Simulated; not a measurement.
**BS (doublet): SPW92, PBE, BLYP, r2SCAN, PBE0, B3LYP, wB97M-V, B2PLYP, RPA-PBE over vertical spin and charge gaps, cc-pVTZ**

How well do these functionals follow the top wave-function level for BS (doublet) over vertical spin and charge gaps?

Computed with an electronic-structure code, Gaussian basis. Level: cc-pVTZ, all electrons in the functionals, frozen cores in the correlation of double hybrids and RPA.

Plan: SPW92, PBE, BLYP, r2SCAN, PBE0, B3LYP, wB97M-V, B2PLYP, RPA-PBE, at charge 0, doublet; charge 0, quartet; charge 1, singlet; charge 1, triplet (not every functional at every point).

14 further runs of the same task are left out: 2 for a known fault of the program, 1 for a mislabelled method, 5 that didn't finish, 6 set aside as unsound or not needed.

### 1 The geometry

The geometry is a PBE0/def2-TZVP stationary point (not a proven minimum).

2 atoms, charge 0, spin multiplicity 2.

Atoms are counted from 1 here; the program's logs count them from 0.

Bond lengths: B1–S2 1.608 Å.

As a file:

```xyz
2
BS
B     0.0000    0.0000    0.0000
S     0.0000    0.0000    1.6077
```

No dispersion term is added; wB97M-V holds VV10 nonlocal correlation. B3LYP takes the VWN-RPA correlation.

The geometry shown and the zero of energy belong to the point charge 0, doublet. The yardstick, UCCSDT(Q), and other wave-function levels (R restricted, U unrestricted, valence and pair active spaces) come from earlier runs.

### 2 SPW92, charge 0, doublet

Contents of in.yaml:

```yaml
crystal:
  periodic: [false, false, false]
  atoms:
    - {symbol: B, position_ang: [0.000000, 0.000000, 0.000000]}
    - {symbol: S, position_ang: [0.000000, 0.000000, 1.607700]}
basis:
  gaussian: {orbitals: cc-pVTZ}
magnetization: {spin_polarized: true, initial_magnetization: 1}
hamiltonian: {xc: {name: SPW92}}
```

Command:

```sh
$ dft run in.yaml --threads 1 --pin off --events-out ev --progress --plain --max-ram 2393MiB
```

Output:

```text
Functional definition: SPW92
  name "SPW92"
  cite "Dirac, Proc. Camb. Phil. Soc. 26, 376 (1930) doi:10.1017/S0305004100016108"
  cite "Slater, Phys. Rev. 81, 385 (1951) doi:10.1103/PhysRev.81.385"
  cite "Perdew & Wang, Phys. Rev. B 45, 13244 (1992) doi:10.1103/PhysRevB.45.13244"
  exchange = slater_x
  correlation = pw_c
480 factors; their error is unknown
mean field evaluation 1: about -11463.5871 eV, gradient 1.6e1 eV
mean field evaluation 2: about -11462.6817 eV, gradient 2.0e1 eV
mean field evaluation 4: about -11465.1967 eV, gradient 8.8e-1 eV
mean field evaluation 8: about -11465.1840 eV, gradient 1.9e-2 eV
mean field -11465.18399984 eV, -421.3377406133 hartree, gradient 3.6e-6 eV, S^2 0.763745; 0 other end points of the search recorded, 0 dependent functions left out
reference -11465.18402365 eV, -421.3377414884 hartree; 11, 10 occupied and 53, 54 virtual orbitals, 480 factors
Total energy: -11465.18402365 eV, -421.3377414884 hartree
```

Wall time 0.42 s (1 thread of Arm Neoverse V2, shared host).

From the report: ⟨S²⟩ of the determinant 0.764 (pure doublet: 0.75).

### 3 SPW92, charge 0, quartet

Changes to in.yaml since step 2:

```diff
@@ -7,3 +7,3 @@
   gaussian: {orbitals: cc-pVTZ}
-magnetization: {spin_polarized: true, initial_magnetization: 1}
+magnetization: {spin_polarized: true, initial_magnetization: 3}
 hamiltonian: {xc: {name: SPW92}}
```

The command is unchanged.

Output (excerpt; [...] marks lines left out):

```text
Functional definition: SPW92
  name "SPW92"
  cite "Dirac, Proc. Camb. Phil. Soc. 26, 376 (1930) doi:10.1017/S0305004100016108"
  cite "Slater, Phys. Rev. 81, 385 (1951) doi:10.1103/PhysRev.81.385"
  cite "Perdew & Wang, Phys. Rev. B 45, 13244 (1992) doi:10.1103/PhysRevB.45.13244"
[...]
480 factors; their error is unknown
[...]
mean field -11460.61872502 eV, -421.1699698580 hartree, gradient 7.7e-5 eV, S^2 3.757276; 10 other end points of the search recorded, 0 dependent functions left out
reference -11460.61874903 eV, -421.1699707406 hartree; 12, 9 occupied and 52, 55 virtual orbitals, 480 factors
Total energy: -11460.61874903 eV, -421.1699707406 hartree
```

Wall time 2.4 s (1 thread of Arm Neoverse V2, shared host).

From the report: ⟨S²⟩ of the determinant 3.757 (pure quartet: 3.75).

From charge 0, doublet: +4.565 eV.

### 4 PBE, charge 0, doublet

Contents of in.yaml:

```yaml
crystal:
  periodic: [false, false, false]
  atoms:
    - {symbol: B, position_ang: [0.000000, 0.000000, 0.000000]}
    - {symbol: S, position_ang: [0.000000, 0.000000, 1.607700]}
basis:
  gaussian: {orbitals: cc-pVTZ}
magnetization: {spin_polarized: true, initial_magnetization: 1}
hamiltonian: {xc: {name: PBE}}
output: {orbitals: {seedname: orbitals}}
```

Launched as before.

Output (excerpt; [...] marks lines left out):

```text
Functional definition: PBE
  name "PBE"
  cite "Perdew, Burke & Ernzerhof, Phys. Rev. Lett. 77, 3865 (1996) doi:10.1103/PhysRevLett.77.3865"
  parent pbe
[...]
480 factors; their error is unknown
[...]
mean field -11504.49503802 eV, -422.7823946204 hartree, gradient 1.4e-6 eV, S^2 0.764297; 0 other end points of the search recorded, 0 dependent functions left out
reference -11504.49506438 eV, -422.7823955890 hartree; 11, 10 occupied and 53, 54 virtual orbitals, 480 factors
Total energy: -11504.49506438 eV, -422.7823955890 hartree
```

Wall time 0.81 s (1 thread of Arm Neoverse V2, shared host).

From the report: ⟨S²⟩ of the determinant 0.764 (pure doublet: 0.75).

### 5 PBE, charge 0, quartet

Changes to in.yaml since step 4:

```diff
@@ -7,3 +7,3 @@
   gaussian: {orbitals: cc-pVTZ}
-magnetization: {spin_polarized: true, initial_magnetization: 1}
+magnetization: {spin_polarized: true, initial_magnetization: 3}
 hamiltonian: {xc: {name: PBE}}
```

Same command.

Output (excerpt; [...] marks lines left out):

```text
Functional definition: PBE
  name "PBE"
  cite "Perdew, Burke & Ernzerhof, Phys. Rev. Lett. 77, 3865 (1996) doi:10.1103/PhysRevLett.77.3865"
  parent pbe
[...]
480 factors; their error is unknown
[...]
mean field -11500.17086328 eV, -422.6234841299 hartree, gradient 1.9e-5 eV, S^2 3.758541; 8 other end points of the search recorded, 0 dependent functions left out
reference -11500.17089283 eV, -422.6234852157 hartree; 12, 9 occupied and 52, 55 virtual orbitals, 480 factors
Total energy: -11500.17089283 eV, -422.6234852157 hartree
```

It took 3.5 s on 1 thread of Arm Neoverse V2, shared host.

From the report: ⟨S²⟩ of the determinant 3.759 (pure quartet: 3.75).

From charge 0, doublet: +4.324 eV.

### 6 PBE, charge 1, singlet

Changes to in.yaml since step 5:

```diff
@@ -7,3 +7,4 @@
   gaussian: {orbitals: cc-pVTZ}
-magnetization: {spin_polarized: true, initial_magnetization: 3}
+total_charge: 1
+magnetization: {spin_polarized: true, initial_magnetization: 0}
 hamiltonian: {xc: {name: PBE}}
```

Launched as before.

Output (excerpt; [...] marks lines left out):

```text
Functional definition: PBE
  name "PBE"
  cite "Perdew, Burke & Ernzerhof, Phys. Rev. Lett. 77, 3865 (1996) doi:10.1103/PhysRevLett.77.3865"
  parent pbe
[...]
480 factors; their error is unknown
[...]
mean field -11493.30432075 eV, -422.3711433462 hartree, gradient 5.0e-6 eV, S^2 0.403390; 16 other end points of the search recorded, 0 dependent functions left out
reference -11493.30434959 eV, -422.3711444058 hartree; 10, 10 occupied and 54, 54 virtual orbitals, 480 factors
Total energy: -11493.30434959 eV, -422.3711444058 hartree
```

It took 6 s on 1 thread of Arm Neoverse V2, shared host.

From the report: ⟨S²⟩ of the determinant 0.403 (pure singlet: 0.00).

From charge 0, doublet: +11.191 eV.

### 7 PBE, charge 1, triplet

Changes to in.yaml since step 6:

```diff
@@ -8,3 +8,3 @@
 total_charge: 1
-magnetization: {spin_polarized: true, initial_magnetization: 0}
+magnetization: {spin_polarized: true, initial_magnetization: 2}
 hamiltonian: {xc: {name: PBE}}
```

Same command.

Output (excerpt; [...] marks lines left out):

```text
Functional definition: PBE
  name "PBE"
  cite "Perdew, Burke & Ernzerhof, Phys. Rev. Lett. 77, 3865 (1996) doi:10.1103/PhysRevLett.77.3865"
  parent pbe
[...]
480 factors; their error is unknown
[...]
mean field -11493.10888848 eV, -422.3639613428 hartree, gradient 7.8e-5 eV, S^2 2.006176; 1 other end points of the search recorded, 0 dependent functions left out
reference -11493.10891898 eV, -422.3639624636 hartree; 11, 9 occupied and 53, 55 virtual orbitals, 480 factors
Total energy: -11493.10891898 eV, -422.3639624636 hartree
```

It took 1.1 s on 1 thread of Arm Neoverse V2, shared host.

From the report: ⟨S²⟩ of the determinant 2.006 (pure triplet: 2.00).

From charge 0, doublet: +11.386 eV.

### 8 BLYP, charge 0, doublet

Contents of in.yaml:

```yaml
crystal:
  periodic: [false, false, false]
  atoms:
    - {symbol: B, position_ang: [0.000000, 0.000000, 0.000000]}
    - {symbol: S, position_ang: [0.000000, 0.000000, 1.607700]}
basis:
  gaussian: {orbitals: cc-pVTZ}
magnetization: {spin_polarized: true, initial_magnetization: 1}
hamiltonian: {xc: {name: BLYP}}
```

Same command.

Output (excerpt; [...] marks lines left out):

```text
Functional definition: BLYP
  name "BLYP"
  cite "Becke, Phys. Rev. A 38, 3098 (1988) doi:10.1103/PhysRevA.38.3098"
  cite "Lee, Yang & Parr, Phys. Rev. B 37, 785 (1988) doi:10.1103/PhysRevB.37.785"
[...]
480 factors; their error is unknown
[...]
mean field -11510.06860400 eV, -422.9872193923 hartree, gradient 8.2e-6 eV, S^2 0.758413; 0 other end points of the search recorded, 0 dependent functions left out
reference -11510.06883626 eV, -422.9872279277 hartree; 11, 10 occupied and 53, 54 virtual orbitals, 480 factors
Total energy: -11510.06883626 eV, -422.9872279277 hartree
```

It took 0.82 s on 1 thread of Arm Neoverse V2, shared host.

From the report: ⟨S²⟩ of the determinant 0.758 (pure doublet: 0.75).

### 9 BLYP, charge 1, singlet

Changes to in.yaml since step 8:

```diff
@@ -7,3 +7,4 @@
   gaussian: {orbitals: cc-pVTZ}
-magnetization: {spin_polarized: true, initial_magnetization: 1}
+total_charge: 1
+magnetization: {spin_polarized: true, initial_magnetization: 0}
 hamiltonian: {xc: {name: BLYP}}
```

The command is unchanged.

Output (excerpt; [...] marks lines left out):

```text
Functional definition: BLYP
  name "BLYP"
  cite "Becke, Phys. Rev. A 38, 3098 (1988) doi:10.1103/PhysRevA.38.3098"
  cite "Lee, Yang & Parr, Phys. Rev. B 37, 785 (1988) doi:10.1103/PhysRevB.37.785"
[...]
480 factors; their error is unknown
[...]
mean field -11499.06045979 eV, -422.5826775542 hartree, gradient 9.1e-6 eV, S^2 0.419214; 16 other end points of the search recorded, 0 dependent functions left out
reference -11499.06069861 eV, -422.5826863306 hartree; 10, 10 occupied and 54, 54 virtual orbitals, 480 factors
Total energy: -11499.06069861 eV, -422.5826863306 hartree
```

It took 6.5 s on 1 thread of Arm Neoverse V2, shared host.

From the report: ⟨S²⟩ of the determinant 0.419 (pure singlet: 0.00).

From charge 0, doublet: +11.008 eV.

### 10 BLYP, charge 1, triplet

Changes to in.yaml since step 9:

```diff
@@ -8,3 +8,3 @@
 total_charge: 1
-magnetization: {spin_polarized: true, initial_magnetization: 0}
+magnetization: {spin_polarized: true, initial_magnetization: 2}
 hamiltonian: {xc: {name: BLYP}}
```

Launched as before.

Output (excerpt; [...] marks lines left out):

```text
Functional definition: BLYP
  name "BLYP"
  cite "Becke, Phys. Rev. A 38, 3098 (1988) doi:10.1103/PhysRevA.38.3098"
  cite "Lee, Yang & Parr, Phys. Rev. B 37, 785 (1988) doi:10.1103/PhysRevB.37.785"
[...]
480 factors; their error is unknown
[...]
mean field -11498.83888636 eV, -422.5745348807 hartree, gradient 8.9e-5 eV, S^2 2.003907; 1 other end points of the search recorded, 0 dependent functions left out
reference -11498.83912863 eV, -422.5745437840 hartree; 11, 9 occupied and 53, 55 virtual orbitals, 480 factors
Total energy: -11498.83912863 eV, -422.5745437840 hartree
```

Wall time 1.2 s (1 thread of Arm Neoverse V2, shared host).

From the report: ⟨S²⟩ of the determinant 2.004 (pure triplet: 2.00).

From charge 0, doublet: +11.230 eV.

### 11 r2SCAN, charge 0, doublet

Contents of in.yaml:

```yaml
crystal:
  periodic: [false, false, false]
  atoms:
    - {symbol: B, position_ang: [0.000000, 0.000000, 0.000000]}
    - {symbol: S, position_ang: [0.000000, 0.000000, 1.607700]}
basis:
  gaussian: {orbitals: cc-pVTZ}
magnetization: {spin_polarized: true, initial_magnetization: 1}
hamiltonian: {xc: {name: r2SCAN}}
output: {forces: true}
```

Launched as before.

Output (excerpt; [...] marks lines left out):

```text
Functional definition: r2SCAN
  name "r2SCAN"
  cite "Furness, Kaplan, Ning, Perdew & Sun, J. Phys. Chem. Lett. 11, 8208 (2020) doi:10.1021/acs.jpclett.0c02405"
  cite "Furness, Kaplan, Ning, Perdew & Sun, J. Phys. Chem. Lett. 11, 9248 (2020) doi:10.1021/acs.jpclett.0c03077"
  parent r2scan
[...]
480 factors; their error is unknown
[...]
mean field -11509.12652313 eV, -422.9525985590 hartree, gradient 1.3e-5 eV, S^2 0.773783; 0 other end points of the search recorded, 0 dependent functions left out
[...]
reference -11509.12653247 eV, -422.9525989020 hartree; 11, 10 occupied and 53, 54 virtual orbitals, 480 factors
Total energy: -11509.12653247 eV, -422.9525989020 hartree
Atom 0 at     0.000000     0.000000     0.000000 Å, force     0.000000    -0.000000    -0.288958 eV/Å
Atom 1 at     0.000000     0.000000     1.607700 Å, force    -0.000000     0.000000     0.288958 eV/Å
Dipole moment:     0.000000    -0.000000    -0.182380 e Å
```

Run time: 2.2 s. Hardware: 1 thread of Arm Neoverse V2, shared host.

From the report: ⟨S²⟩ of the determinant 0.774 (pure doublet: 0.75).

### 12 r2SCAN, charge 0, quartet

Changes to in.yaml since step 11:

```diff
@@ -7,4 +7,3 @@
   gaussian: {orbitals: cc-pVTZ}
-magnetization: {spin_polarized: true, initial_magnetization: 1}
+magnetization: {spin_polarized: true, initial_magnetization: 3}
 hamiltonian: {xc: {name: r2SCAN}}
-output: {forces: true}
```

The command is unchanged.

Output (excerpt; [...] marks lines left out):

```text
Functional definition: r2SCAN
  name "r2SCAN"
  cite "Furness, Kaplan, Ning, Perdew & Sun, J. Phys. Chem. Lett. 11, 8208 (2020) doi:10.1021/acs.jpclett.0c02405"
  cite "Furness, Kaplan, Ning, Perdew & Sun, J. Phys. Chem. Lett. 11, 9248 (2020) doi:10.1021/acs.jpclett.0c03077"
  parent r2scan
[...]
480 factors; their error is unknown
[...]
mean field -11504.98732844 eV, -422.8004859596 hartree, gradient 6.4e-5 eV, S^2 3.762277; 6 other end points of the search recorded, 0 dependent functions left out
reference -11504.98733805 eV, -422.8004863130 hartree; 12, 9 occupied and 52, 55 virtual orbitals, 480 factors
Total energy: -11504.98733805 eV, -422.8004863130 hartree
```

Run time: 6.5 s. Hardware: 1 thread of Arm Neoverse V2, shared host.

From the report: ⟨S²⟩ of the determinant 3.762 (pure quartet: 3.75).

From charge 0, doublet: +4.139 eV.

### 13 r2SCAN, charge 1, singlet

Changes to in.yaml since step 12:

```diff
@@ -7,3 +7,4 @@
   gaussian: {orbitals: cc-pVTZ}
-magnetization: {spin_polarized: true, initial_magnetization: 3}
+total_charge: 1
+magnetization: {spin_polarized: true, initial_magnetization: 0}
 hamiltonian: {xc: {name: r2SCAN}}
```

Same command.

Output (excerpt; [...] marks lines left out):

```text
Functional definition: r2SCAN
  name "r2SCAN"
  cite "Furness, Kaplan, Ning, Perdew & Sun, J. Phys. Chem. Lett. 11, 8208 (2020) doi:10.1021/acs.jpclett.0c02405"
  cite "Furness, Kaplan, Ning, Perdew & Sun, J. Phys. Chem. Lett. 11, 9248 (2020) doi:10.1021/acs.jpclett.0c03077"
  parent r2scan
[...]
480 factors; their error is unknown
[...]
mean field -11497.71947045 eV, -422.5333971048 hartree, gradient 3.1e-6 eV, S^2 0.753088; 15 other end points of the search recorded, 0 dependent functions left out
reference -11497.71948092 eV, -422.5333974897 hartree; 10, 10 occupied and 54, 54 virtual orbitals, 480 factors
Total energy: -11497.71948092 eV, -422.5333974897 hartree
```

It took 24 s on 1 thread of Arm Neoverse V2, shared host.

From the report: ⟨S²⟩ of the determinant 0.753 (pure singlet: 0.00). The determinant is far from a pure spin state, so its energy mixes those of several spin states (harmless only where they are near-degenerate, as at dissociation).

From charge 0, doublet: +11.407 eV.

### 14 r2SCAN, charge 1, triplet

Changes to in.yaml since step 13:

```diff
@@ -8,3 +8,3 @@
 total_charge: 1
-magnetization: {spin_polarized: true, initial_magnetization: 0}
+magnetization: {spin_polarized: true, initial_magnetization: 2}
 hamiltonian: {xc: {name: r2SCAN}}
```

Same command.

Output (excerpt; [...] marks lines left out):

```text
Functional definition: r2SCAN
  name "r2SCAN"
  cite "Furness, Kaplan, Ning, Perdew & Sun, J. Phys. Chem. Lett. 11, 8208 (2020) doi:10.1021/acs.jpclett.0c02405"
  cite "Furness, Kaplan, Ning, Perdew & Sun, J. Phys. Chem. Lett. 11, 9248 (2020) doi:10.1021/acs.jpclett.0c03077"
  parent r2scan
[...]
480 factors; their error is unknown
[...]
mean field -11497.78561163 eV, -422.5358277484 hartree, gradient 2.6e-5 eV, S^2 2.010434; 1 other end points of the search recorded, 0 dependent functions left out
reference -11497.78562219 eV, -422.5358281365 hartree; 11, 9 occupied and 53, 55 virtual orbitals, 480 factors
Total energy: -11497.78562219 eV, -422.5358281365 hartree
```

Wall time 2.6 s (1 thread of Arm Neoverse V2, shared host).

From the report: ⟨S²⟩ of the determinant 2.010 (pure triplet: 2.00).

From charge 0, doublet: +11.341 eV.

### 15 PBE0, charge 0, doublet

Contents of in.yaml:

```yaml
crystal:
  periodic: [false, false, false]
  atoms:
    - {symbol: B, position_ang: [0.000000, 0.000000, 0.000000]}
    - {symbol: S, position_ang: [0.000000, 0.000000, 1.607700]}
basis:
  gaussian: {orbitals: cc-pVTZ}
magnetization: {spin_polarized: true, initial_magnetization: 1}
hamiltonian: {xc: {name: PBE0}}
output: {forces: true, orbitals: {seedname: orbitals}}
```

The command is unchanged.

Output (excerpt; [...] marks lines left out):

```text
Functional definition: PBE0
  name "PBE0"
  cite "Adamo & Barone, J. Chem. Phys. 110, 6158 (1999) doi:10.1063/1.478522"
  cite "Perdew, Burke & Ernzerhof, Phys. Rev. Lett. 77, 3865 (1996) doi:10.1103/PhysRevLett.77.3865"
  parent pbe
[...]
496 factors; their error is unknown
[...]
mean field -11505.42638305 eV, -422.8166209189 hartree, gradient 5.8e-5 eV, S^2 0.768588; 0 other end points of the search recorded, 0 dependent functions left out
[...]
reference -11505.42640274 eV, -422.8166216426 hartree; 11, 10 occupied and 53, 54 virtual orbitals, 496 factors
Total energy: -11505.42640274 eV, -422.8166216426 hartree
Atom 0 at     0.000000     0.000000     0.000000 Å, force    -0.000000     0.000000    -0.104775 eV/Å
Atom 1 at     0.000000     0.000000     1.607700 Å, force     0.000000    -0.000000     0.104775 eV/Å
Dipole moment:     0.000000    -0.000000    -0.184306 e Å
```

It took 0.99 s on 1 thread of Arm Neoverse V2, shared host.

From the report: ⟨S²⟩ of the determinant 0.769 (pure doublet: 0.75).

### 16 PBE0, charge 0, quartet

Contents of in.yaml:

```yaml
crystal:
  periodic: [false, false, false]
  atoms:
    - {symbol: B, position_ang: [0.000000, 0.000000, 0.000000]}
    - {symbol: S, position_ang: [0.000000, 0.000000, 1.607700]}
basis:
  gaussian: {orbitals: cc-pVTZ}
magnetization: {spin_polarized: true, initial_magnetization: 3}
hamiltonian: {xc: {name: PBE0}}
output: {orbitals: {seedname: orbitals}}
```

The command is unchanged.

Output (excerpt; [...] marks lines left out):

```text
Functional definition: PBE0
  name "PBE0"
  cite "Adamo & Barone, J. Chem. Phys. 110, 6158 (1999) doi:10.1063/1.478522"
  cite "Perdew, Burke & Ernzerhof, Phys. Rev. Lett. 77, 3865 (1996) doi:10.1103/PhysRevLett.77.3865"
  parent pbe
[...]
496 factors; their error is unknown
[...]
mean field -11501.29122006 eV, -422.6646564819 hartree, gradient 9.1e-6 eV, S^2 3.760007; 5 other end points of the search recorded, 0 dependent functions left out
reference -11501.29124199 eV, -422.6646572879 hartree; 12, 9 occupied and 52, 55 virtual orbitals, 496 factors
Total energy: -11501.29124199 eV, -422.6646572879 hartree
```

Wall time 2.8 s (1 thread of Arm Neoverse V2, shared host).

From the report: ⟨S²⟩ of the determinant 3.760 (pure quartet: 3.75).

From charge 0, doublet: +4.135 eV.

The fields below are evaluated on a grid from the run's orbitals.

Frontier orbitals at PBE0/cc-pVTZ (alpha spin), with the share of their density that lies nearest to each atom:

```csv
orbital,energy (eV),lies on
HOMO,-4.51,B1 72 %; S2 28 %
LUMO,-1.62,B1 71 %; S2 29 %
```

ELF in a plane through or near 2 of the atoms.

Ten even steps from '0' (0.00) to '9' (0.97):
```
0000000000000000000000000000
0000000000000000000000000000
0000011222100000112211000000
0000123454321012244442200000
0000134565422113456653310000
0001256777643345677775420000
0001467888755567788987631000
0002467887556776568998742000
0002577853124872123698752000
0002577741952973874288752000
0002577731972973874288752000
0002577852014872133698752000
0002467887556776457998742000
0001467888755567788987631000
0001256777643345678775420000
0000134565422113356653310000
0000123454321012244442200000
0000011222100000112211000000
0000000000000000000000000000
0000000000000000000000000000
```
The map spans 6.8 Å across and 5.2 Å up, centred on the molecule. Atoms in the plane (x, y in Å): B1 (-0.8, 0.0), S2 (0.8, 0.0).

log10 of the density (e/Å³) in the same plane.

Values, 10 rows by 14 columns:
```
-4.0 -3.9 -3.4 -3.1 -2.9 -2.8 -2.9 -2.9 -2.9 -2.9 -3.1 -3.4 -4.0 -4.0
-3.8 -3.3 -2.7 -2.4 -2.1 -2.0 -2.0 -2.0 -2.0 -2.0 -2.2 -2.5 -3.1 -3.7
-3.5 -3.0 -2.3 -1.9 -1.5 -1.4 -1.4 -1.4 -1.2 -1.3 -1.5 -1.9 -2.6 -3.3
-3.2 -2.6 -1.8 -1.3 -0.8 -0.7 -0.6 -0.5 -0.3 -0.4 -0.7 -1.3 -2.1 -2.8
-3.1 -2.4 -1.5 -0.9 -0.3  0.3  0.0  0.1  0.7  0.3 -0.2 -0.8 -1.8 -2.6
-3.0 -2.3 -1.5 -0.9 -0.1  1.3  0.5  0.2  1.5  0.9 -0.1 -0.8 -1.8 -2.6
-3.1 -2.5 -1.7 -1.1 -0.5 -0.3 -0.3 -0.1  0.0  0.0 -0.4 -1.0 -2.0 -2.7
-3.3 -2.8 -2.1 -1.6 -1.2 -1.0 -1.0 -0.9 -0.8 -0.8 -1.1 -1.6 -2.4 -3.0
-3.6 -3.1 -2.5 -2.1 -1.7 -1.6 -1.6 -1.6 -1.5 -1.5 -1.7 -2.1 -2.8 -3.4
-4.0 -3.6 -3.0 -2.7 -2.5 -2.4 -2.5 -2.5 -2.5 -2.5 -2.6 -2.9 -3.5 -4.0
```
The map spans 6.8 Å across and 5.2 Å up, centred on the molecule. Atoms in the plane (x, y in Å): B1 (-0.8, 0.0), S2 (0.8, 0.0).

On the surface of density 0.002 e/bohr³ the electrostatic potential runs from -0.43 V near B1 to 1.10 V near S2.

The spin density lies nearest to B1 62 %; S2 38 %.

[end of part 1 of 3]
